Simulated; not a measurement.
**PH₂+ (singlet): wB97M-V, HSE06 over a scan of the distance P1–H3, cc-pVDZ**

How well do these functionals follow the top wave-function level for PH₂+ (singlet) over a scan of the distance P1–H3?

Program: an electronic-structure code, Gaussian basis. Level of theory: cc-pVDZ, all electrons in the functionals. These are calculated values, not measurements.

The runs, in order: wB97M-V, HSE06, at 1.154 Å; 1.281 Å; 1.429 Å; 1.538 Å; 1.754 Å; 1.929 Å; 2.275 Å; 2.591 Å; 3.076 Å; 3.937 Å; 4.902 Å.

9 further runs of the same task are left out: 9 that didn't finish. Runs told in other sessions of the task aren't counted.

### 1 What is computed

The geometry derives from a PBE0/def2-TZVP stationary point (not a proven minimum). One bond is set to the value named and the two fragments are kept rigid.

3 atoms, charge 1, spin multiplicity 1.

Atoms are counted from 1 here; the program's logs count them from 0.

Bond lengths: P1–H2 1.429 Å, P1–H3 1.429 Å. Angles: H2–P1–H3 91.7°.

No dispersion term is added; wB97M-V holds VV10 nonlocal correlation. HSE06 is the plane-wave form.

The geometry shown and the zero of energy belong to the point 1.429 Å. The yardstick, FCI, and other wave-function levels (R restricted, U unrestricted, valence and pair active spaces) come from earlier runs.

### 2 wB97M-V, 1.154 Å

in.yaml

```yaml
crystal:
  periodic: [false, false, false]
  atoms:
    - {symbol: P, position_ang: [0.000000, -0.054969, 0.006033]}
    - {symbol: H, position_ang: [0.000000, 0.940426, -1.019523]}
    - {symbol: H, position_ang: [0.000000, 0.748763, 0.834122]}
basis:
  gaussian: {orbitals: cc-pVDZ}
total_charge: 1
magnetization: {spin_polarized: true, initial_magnetization: 0}
hamiltonian: {xc: {name: wB97M-V}}
output: {orbitals: {seedname: orbitals}}
```

Run with:

```sh
dft run in.yaml --threads 1 --pin off --events-out ev --progress --plain --max-ram 2393MiB
```

Standard output, cut to the lines that bear on the results:

```text
Functional definition: wB97M-V
  name "wB97M-V"
  cite "Mardirossian & Head-Gordon, J. Chem. Phys. 144, 214110 (2016) doi:10.1063/1.4952647"
  cite "Becke, J. Chem. Phys. 107, 8554 (1997) doi:10.1063/1.475007"
  cite "Vydrov & Van Voorhis, J. Chem. Phys. 133, 244103 (2010) doi:10.1063/1.3521275"
  # Of w^i u^j: cxij and so on, Table III.
[...]
  gx(w, u) = 1 - cx + cx01*u + cx10*w
  gss(w, u) = css00 + css04*u^4 + css10*w + css20*w^2 + css43*w^4*u^3
  gos(w, u) = cos00 + cos10*w + (cos20 + cos21*u)*w^2 + (cos60 + cos61*u)*w^6
[...]
      + integral(e_c_pw_mod_opposite_spin*gos(b97_w_opposite, b97_u_opposite)) + vv10(b, c)
279 factors; integrals over basis functions are off by at most 1.3e-3 eV
92 factors; integrals over basis functions are off by at most 2.7e-6 eV
[...]
mean field -9308.05788107 eV, -342.0648179011 hartree, gradient 2.7e-5 eV, S^2 0.000000; 1 other end points of the search recorded, 0 dependent functions left out
reference -9308.05790583 eV, -342.0648188110 hartree; 8, 8 occupied and 20, 20 virtual orbitals, 279 factors
Total energy: -9308.05790583 eV, -342.0648188110 hartree
```

Wall time 1.6 s (1 thread of Arm Neoverse V2, shared host).

From the report: ⟨S²⟩ of the determinant 0.000 (pure singlet: 0.00).

### 3 wB97M-V, 1.281 Å

in.yaml

```yaml
crystal:
  periodic: [false, false, false]
  atoms:
    - {symbol: P, position_ang: [0.000000, -0.057672, 0.003249]}
    - {symbol: H, position_ang: [0.000000, 0.937723, -1.022307]}
    - {symbol: H, position_ang: [0.000000, 0.834513, 0.922470]}
basis:
  gaussian: {orbitals: cc-pVDZ}
total_charge: 1
magnetization: {spin_polarized: true, initial_magnetization: 0}
hamiltonian: {xc: {name: wB97M-V}}
output: {forces: true, orbitals: {seedname: orbitals}}
```

Same command.

Standard output, cut to the lines that bear on the results:

```text
Functional definition: wB97M-V
  name "wB97M-V"
  cite "Mardirossian & Head-Gordon, J. Chem. Phys. 144, 214110 (2016) doi:10.1063/1.4952647"
  cite "Becke, J. Chem. Phys. 107, 8554 (1997) doi:10.1063/1.475007"
  cite "Vydrov & Van Voorhis, J. Chem. Phys. 133, 244103 (2010) doi:10.1063/1.3521275"
  # Of w^i u^j: cxij and so on, Table III.
[...]
  gx(w, u) = 1 - cx + cx01*u + cx10*w
[...]
reference -9309.06718904 eV, -342.1019092848 hartree; 8, 8 occupied and 20, 20 virtual orbitals, 279 factors
Total energy: -9309.06718904 eV, -342.1019092848 hartree
Atom 0 at     0.000000    -0.057672     0.003249 Å, force     0.000000    -3.313390    -3.294990 eV/Å
Atom 1 at     0.000000     0.937723    -1.022307 Å, force    -0.000000     0.060815    -0.118877 eV/Å
Atom 2 at     0.000000     0.834513     0.922470 Å, force     0.000000     3.252576     3.413867 eV/Å
Dipole moment:    -0.000000     0.197982     0.001823 e Å
```

Run time: 1.8 s. Hardware: 1 thread of Arm Neoverse V2, shared host.

From the report: ⟨S²⟩ of the determinant 0.000 (pure singlet: 0.00).

### 4 wB97M-V, 1.429 Å

in.yaml

```yaml
crystal:
  periodic: [false, false, false]
  atoms:
    - {symbol: P, position_ang: [0.000000, -0.060825, 0.000000]}
    - {symbol: H, position_ang: [0.000000, 0.934570, -1.025556]}
    - {symbol: H, position_ang: [0.000000, 0.934568, 1.025558]}
basis:
  gaussian: {orbitals: cc-pVDZ}
total_charge: 1
magnetization: {spin_polarized: true, initial_magnetization: 0}
hamiltonian: {xc: {name: wB97M-V}}
output: {orbitals: {seedname: orbitals}}
```

Same command.

Standard output, cut to the lines that bear on the results:

```text
Functional definition: wB97M-V
  name "wB97M-V"
  cite "Mardirossian & Head-Gordon, J. Chem. Phys. 144, 214110 (2016) doi:10.1063/1.4952647"
  cite "Becke, J. Chem. Phys. 107, 8554 (1997) doi:10.1063/1.475007"
  cite "Vydrov & Van Voorhis, J. Chem. Phys. 133, 244103 (2010) doi:10.1063/1.3521275"
  # Of w^i u^j: cxij and so on, Table III.
[...]
  gx(w, u) = 1 - cx + cx01*u + cx10*w
[...]
282 factors; integrals over basis functions are off by at most 8.7e-4 eV
92 factors; integrals over basis functions are off by at most 2.9e-6 eV
[...]
mean field -9309.38958937 eV, -342.1137572785 hartree, gradient 1.5e-5 eV, S^2 0.000000; 1 other end points of the search recorded, 0 dependent functions left out
reference -9309.38961473 eV, -342.1137582103 hartree; 8, 8 occupied and 20, 20 virtual orbitals, 282 factors
Total energy: -9309.38961473 eV, -342.1137582103 hartree
```

Run time: 1.6 s. Hardware: 1 thread of Arm Neoverse V2, shared host.

From the report: ⟨S²⟩ of the determinant 0.000 (pure singlet: 0.00).

### 5 wB97M-V, 1.538 Å

in.yaml

```yaml
crystal:
  periodic: [false, false, false]
  atoms:
    - {symbol: P, position_ang: [0.000000, -0.063140, -0.002386]}
    - {symbol: H, position_ang: [0.000000, 0.932255, -1.027942]}
    - {symbol: H, position_ang: [0.000000, 1.008038, 1.101254]}
basis:
  gaussian: {orbitals: cc-pVDZ}
total_charge: 1
magnetization: {spin_polarized: true, initial_magnetization: 0}
hamiltonian: {xc: {name: wB97M-V}}
output: {orbitals: {seedname: orbitals}}
```

Launched as before.

Standard output, cut to the lines that bear on the results:

```text
Functional definition: wB97M-V
  name "wB97M-V"
  cite "Mardirossian & Head-Gordon, J. Chem. Phys. 144, 214110 (2016) doi:10.1063/1.4952647"
  cite "Becke, J. Chem. Phys. 107, 8554 (1997) doi:10.1063/1.475007"
  cite "Vydrov & Van Voorhis, J. Chem. Phys. 133, 244103 (2010) doi:10.1063/1.3521275"
  # Of w^i u^j: cxij and so on, Table III.
[...]
  gx(w, u) = 1 - cx + cx01*u + cx10*w
[...]
279 factors; integrals over basis functions are off by at most 1.4e-3 eV
92 factors; integrals over basis functions are off by at most 3.4e-6 eV
[...]
mean field -9309.29627062 eV, -342.1103278777 hartree, gradient 3.4e-5 eV, S^2 0.000000; 1 other end points of the search recorded, 0 dependent functions left out
reference -9309.29629626 eV, -342.1103288200 hartree; 8, 8 occupied and 20, 20 virtual orbitals, 279 factors
Total energy: -9309.29629626 eV, -342.1103288200 hartree
```

Run time: 1.6 s. Hardware: 1 thread of Arm Neoverse V2, shared host.

From the report: ⟨S²⟩ of the determinant 0.000 (pure singlet: 0.00).

From 1.429 Å: +2.2 kcal/mol.

### 6 wB97M-V, 1.754 Å

in.yaml

```yaml
crystal:
  periodic: [false, false, false]
  atoms:
    - {symbol: P, position_ang: [0.000000, -0.067737, -0.007121]}
    - {symbol: H, position_ang: [0.000000, 0.927658, -1.032677]}
    - {symbol: H, position_ang: [0.000000, 1.153880, 1.251516]}
basis:
  gaussian: {orbitals: cc-pVDZ}
total_charge: 1
magnetization: {spin_polarized: true, initial_magnetization: 0}
hamiltonian: {xc: {name: wB97M-V}}
output: {forces: true, orbitals: {seedname: orbitals}}
```

Same command.

Standard output, cut to the lines that bear on the results:

```text
Functional definition: wB97M-V
  name "wB97M-V"
  cite "Mardirossian & Head-Gordon, J. Chem. Phys. 144, 214110 (2016) doi:10.1063/1.4952647"
  cite "Becke, J. Chem. Phys. 107, 8554 (1997) doi:10.1063/1.475007"
  cite "Vydrov & Van Voorhis, J. Chem. Phys. 133, 244103 (2010) doi:10.1063/1.3521275"
  # Of w^i u^j: cxij and so on, Table III.
[...]
  gx(w, u) = 1 - cx + cx01*u + cx10*w
[...]
reference -9308.72199172 eV, -342.0892235175 hartree; 8, 8 occupied and 20, 20 virtual orbitals, 283 factors
Total energy: -9308.72199172 eV, -342.0892235175 hartree
Atom 0 at     0.000000    -0.067737    -0.007121 Å, force    -0.000000     2.116939     2.483968 eV/Å
Atom 1 at     0.000000     0.927658    -1.032677 Å, force     0.000000     0.153351    -0.087109 eV/Å
Atom 2 at     0.000000     1.153880     1.251516 Å, force    -0.000000    -2.270290    -2.396858 eV/Å
Dipole moment:     0.000000     0.210599     0.012835 e Å
```

Wall time 1.9 s (1 thread of Arm Neoverse V2, shared host).

From the report: ⟨S²⟩ of the determinant 0.000 (pure singlet: 0.00).

From 1.429 Å: +15.4 kcal/mol.

### 7 wB97M-V, 1.929 Å

in.yaml

```yaml
crystal:
  periodic: [false, false, false]
  atoms:
    - {symbol: P, position_ang: [0.000000, -0.071461, -0.010958]}
    - {symbol: H, position_ang: [0.000000, 0.923934, -1.036514]}
    - {symbol: H, position_ang: [0.000000, 1.272039, 1.373256]}
basis:
  gaussian: {orbitals: cc-pVDZ}
total_charge: 1
magnetization: {spin_polarized: true, initial_magnetization: 0}
hamiltonian: {xc: {name: wB97M-V}}
output: {forces: true, orbitals: {seedname: orbitals}}
```

Same command.

Standard output, cut to the lines that bear on the results:

```text
Functional definition: wB97M-V
  name "wB97M-V"
  cite "Mardirossian & Head-Gordon, J. Chem. Phys. 144, 214110 (2016) doi:10.1063/1.4952647"
  cite "Becke, J. Chem. Phys. 107, 8554 (1997) doi:10.1063/1.475007"
  cite "Vydrov & Van Voorhis, J. Chem. Phys. 133, 244103 (2010) doi:10.1063/1.3521275"
  # Of w^i u^j: cxij and so on, Table III.
[...]
  gx(w, u) = 1 - cx + cx01*u + cx10*w
[...]
reference -9308.10804841 eV, -342.0666615169 hartree; 8, 8 occupied and 20, 20 virtual orbitals, 284 factors
Total energy: -9308.10804841 eV, -342.0666615169 hartree
Atom 0 at     0.000000    -0.071461    -0.010958 Å, force    -0.000000     2.315319     2.722472 eV/Å
Atom 1 at     0.000000     0.923934    -1.036514 Å, force    -0.000000     0.175385    -0.086467 eV/Å
Atom 2 at     0.000000     1.272039     1.373256 Å, force    -0.000000    -2.490704    -2.636004 eV/Å
Dipole moment:     0.000000     0.230205     0.032300 e Å
```

Wall time 1.8 s (1 thread of Arm Neoverse V2, shared host).

From the report: ⟨S²⟩ of the determinant 0.000 (pure singlet: 0.00).

From 1.429 Å: +29.6 kcal/mol.

### 8 wB97M-V, 2.275 Å

in.yaml

```yaml
crystal:
  periodic: [false, false, false]
  atoms:
    - {symbol: P, position_ang: [0.000000, -0.078824, -0.018544]}
    - {symbol: H, position_ang: [0.000000, 0.916571, -1.044100]}
    - {symbol: H, position_ang: [0.000000, 1.505657, 1.613953]}
basis:
  gaussian: {orbitals: cc-pVDZ}
total_charge: 1
magnetization: {spin_polarized: true, initial_magnetization: 0}
hamiltonian: {xc: {name: wB97M-V}}
output: {orbitals: {seedname: orbitals}}
```

The command is unchanged.

Standard output, cut to the lines that bear on the results:

```text
Functional definition: wB97M-V
  name "wB97M-V"
  cite "Mardirossian & Head-Gordon, J. Chem. Phys. 144, 214110 (2016) doi:10.1063/1.4952647"
  cite "Becke, J. Chem. Phys. 107, 8554 (1997) doi:10.1063/1.475007"
  cite "Vydrov & Van Voorhis, J. Chem. Phys. 133, 244103 (2010) doi:10.1063/1.3521275"
  # Of w^i u^j: cxij and so on, Table III.
[...]
  gx(w, u) = 1 - cx + cx01*u + cx10*w
[...]
281 factors; integrals over basis functions are off by at most 1.2e-3 eV
92 factors; integrals over basis functions are off by at most 1.8e-5 eV
[...]
mean field -9306.88555897 eV, -342.0217358584 hartree, gradient 3.0e-6 eV, S^2 0.035281; 5 other end points of the search recorded, 0 dependent functions left out
reference -9306.88558643 eV, -342.0217368678 hartree; 8, 8 occupied and 20, 20 virtual orbitals, 281 factors
Total energy: -9306.88558643 eV, -342.0217368678 hartree
```

Run time: 4.4 s. Hardware: 1 thread of Arm Neoverse V2, shared host.

From the report: ⟨S²⟩ of the determinant 0.035 (pure singlet: 0.00).

From 1.429 Å: +57.7 kcal/mol.

### 9 wB97M-V, 2.591 Å

in.yaml

```yaml
crystal:
  periodic: [false, false, false]
  atoms:
    - {symbol: P, position_ang: [0.000000, -0.085548, -0.025472]}
    - {symbol: H, position_ang: [0.000000, 0.909847, -1.051028]}
    - {symbol: H, position_ang: [0.000000, 1.719018, 1.833781]}
basis:
  gaussian: {orbitals: cc-pVDZ}
total_charge: 1
magnetization: {spin_polarized: true, initial_magnetization: 0}
hamiltonian: {xc: {name: wB97M-V}}
output: {orbitals: {seedname: orbitals}}
```

Launched as before.

Standard output, cut to the lines that bear on the results:

```text
Functional definition: wB97M-V
  name "wB97M-V"
  cite "Mardirossian & Head-Gordon, J. Chem. Phys. 144, 214110 (2016) doi:10.1063/1.4952647"
  cite "Becke, J. Chem. Phys. 107, 8554 (1997) doi:10.1063/1.475007"
  cite "Vydrov & Van Voorhis, J. Chem. Phys. 133, 244103 (2010) doi:10.1063/1.3521275"
  # Of w^i u^j: cxij and so on, Table III.
[...]
  gx(w, u) = 1 - cx + cx01*u + cx10*w
[...]
282 factors; integrals over basis functions are off by at most 6.4e-4 eV
92 factors; integrals over basis functions are off by at most 2.8e-5 eV
[...]
mean field -9306.21286371 eV, -341.9970147638 hartree, gradient 6.9e-6 eV, S^2 0.552917; 4 other end points of the search recorded, 0 dependent functions left out
reference -9306.21289156 eV, -341.9970157870 hartree; 8, 8 occupied and 20, 20 virtual orbitals, 282 factors
Total energy: -9306.21289156 eV, -341.9970157870 hartree
```

Wall time 7 s (1 thread of Arm Neoverse V2, shared host).

From the report: ⟨S²⟩ of the determinant 0.553 (pure singlet: 0.00). The determinant of wB97M-V (⟨S²⟩ 0.55) is far from a pure spin state, so its energy mixes those of several spin states; that is harmless only where they are near-degenerate.

From 1.429 Å: +73.3 kcal/mol.

### 10 wB97M-V, 3.076 Å

in.yaml

```yaml
crystal:
  periodic: [false, false, false]
  atoms:
    - {symbol: P, position_ang: [0.000000, -0.095868, -0.036105]}
    - {symbol: H, position_ang: [0.000000, 0.899527, -1.061661]}
    - {symbol: H, position_ang: [0.000000, 2.046488, 2.171174]}
basis:
  gaussian: {orbitals: cc-pVDZ}
total_charge: 1
magnetization: {spin_polarized: true, initial_magnetization: 0}
hamiltonian: {xc: {name: wB97M-V}}
output: {orbitals: {seedname: orbitals}}
```

Launched as before.

Standard output, cut to the lines that bear on the results:

```text
Functional definition: wB97M-V
  name "wB97M-V"
  cite "Mardirossian & Head-Gordon, J. Chem. Phys. 144, 214110 (2016) doi:10.1063/1.4952647"
  cite "Becke, J. Chem. Phys. 107, 8554 (1997) doi:10.1063/1.475007"
  cite "Vydrov & Van Voorhis, J. Chem. Phys. 133, 244103 (2010) doi:10.1063/1.3521275"
  # Of w^i u^j: cxij and so on, Table III.
[...]
  gx(w, u) = 1 - cx + cx01*u + cx10*w
[...]
283 factors; integrals over basis functions are off by at most 6.4e-4 eV
92 factors; integrals over basis functions are off by at most 5.9e-5 eV
[...]
mean field -9305.83825890 eV, -341.9832482908 hartree, gradient 6.7e-6 eV, S^2 1.004254; 6 other end points of the search recorded, 0 dependent functions left out
reference -9305.83828807 eV, -341.9832493627 hartree; 8, 8 occupied and 20, 20 virtual orbitals, 283 factors
Total energy: -9305.83828807 eV, -341.9832493627 hartree
```

Run time: 14 s. Hardware: 1 thread of Arm Neoverse V2, shared host.

From the report: ⟨S²⟩ of the determinant 1.004 (pure singlet: 0.00). The determinant of wB97M-V (⟨S²⟩ 1.00) is far from a pure spin state, so its energy mixes those of several spin states; that is harmless only where they are near-degenerate.

From 1.429 Å: +81.9 kcal/mol.

### 11 wB97M-V, 3.937 Å

in.yaml

```yaml
crystal:
  periodic: [false, false, false]
  atoms:
    - {symbol: P, position_ang: [0.000000, -0.114190, -0.054982]}
    - {symbol: H, position_ang: [0.000000, 0.881205, -1.080538]}
    - {symbol: H, position_ang: [0.000000, 2.627831, 2.770135]}
basis:
  gaussian: {orbitals: cc-pVDZ}
total_charge: 1
magnetization: {spin_polarized: true, initial_magnetization: 0}
hamiltonian: {xc: {name: wB97M-V}}
output: {forces: true, orbitals: {seedname: orbitals}}
```

Launched as before.

Standard output:

```text
Functional definition: wB97M-V
  name "wB97M-V"
  cite "Mardirossian & Head-Gordon, J. Chem. Phys. 144, 214110 (2016) doi:10.1063/1.4952647"
  cite "Becke, J. Chem. Phys. 107, 8554 (1997) doi:10.1063/1.475007"
  cite "Vydrov & Van Voorhis, J. Chem. Phys. 133, 244103 (2010) doi:10.1063/1.3521275"
  # Of w^i u^j: cxij and so on, Table III.
  parameter omega = 0.3/bohr
  parameter cx = 0.15
  parameter cx01 = 1.007
  parameter cx10 = 0.259
  parameter css00 = 0.443
  parameter css04 = -1.437
  parameter css10 = -4.535
  parameter css20 = -3.390
  parameter css43 = 4.278
  parameter cos00 = 1.000
  parameter cos10 = 1.358
  parameter cos20 = 2.924
  parameter cos21 = -8.812
  parameter cos60 = -1.390
  parameter cos61 = 9.142
  parameter b = 6.0
  parameter c = 0.01
  gx(w, u) = 1 - cx + cx01*u + cx10*w
  gss(w, u) = css00 + css04*u^4 + css10*w + css20*w^2 + css43*w^4*u^3
  gos(w, u) = cos00 + cos10*w + (cos20 + cos21*u)*w^2 + (cos60 + cos61*u)*w^6
  exchange = spin_sum(e_x_unif_sr(omega)*gx(b97_w, b97_u_x)) + cx*exact_x_sr(omega) + exact_x_lr(omega)
  correlation = spin_sum(e_c_pw_mod_same_spin*gss(b97_w, b97_u_same))
      + integral(e_c_pw_mod_opposite_spin*gos(b97_w_opposite, b97_u_opposite)) + vv10(b, c)
281 factors; integrals over basis functions are off by at most 6.5e-4 eV
92 factors; integrals over basis functions are off by at most 1.1e-4 eV
mean field evaluation 1: about -9300.4344 eV, gradient 1.1e1 eV
mean field evaluation 2: about -9288.8257 eV, gradient 2.5e1 eV
mean field evaluation 4: about -9303.3206 eV, gradient 6.1e0 eV
mean field evaluation 8: about -9303.7535 eV, gradient 2.0e-2 eV
mean field evaluation 16: about -9303.7517 eV, gradient 2.0e-5 eV
mean field evaluation 32: about -9305.6227 eV, gradient 2.3e-1 eV
mean field evaluation 64: about -9305.6406 eV, gradient 6.8e-2 eV
mean field evaluation 96: about -9305.6391 eV, gradient 1.6e-1 eV
mean field -9305.64096549 eV, -341.9759978919 hartree, gradient 5.6e-9 eV, S^2 1.001820; 6 other end points of the search recorded, 0 dependent functions left out
the calculation of the forces begins
reference -9305.64099715 eV, -341.9759990552 hartree; 8, 8 occupied and 20, 20 virtual orbitals, 281 factors
Total energy: -9305.64099715 eV, -341.9759990552 hartree
Atom 0 at     0.000000    -0.114190    -0.054982 Å, force     0.000000    -0.089795     0.251105 eV/Å
Atom 1 at     0.000000     0.881205    -1.080538 Å, force    -0.000000     0.168476    -0.168021 eV/Å
Atom 2 at     0.000000     2.627831     2.770135 Å, force     0.000000    -0.078681    -0.083084 eV/Å
Dipole moment:    -0.000000     0.065035    -0.152008 e Å
```

Wall time 11 s (1 thread of Arm Neoverse V2, shared host).

From the report: ⟨S²⟩ of the determinant 1.002 (pure singlet: 0.00). The determinant of wB97M-V (⟨S²⟩ 1.00) is far from a pure spin state, so its energy mixes those of several spin states; that is harmless only where they are near-degenerate.

From 1.429 Å: +86.4 kcal/mol.

(Part 1 of 2 ends here.)
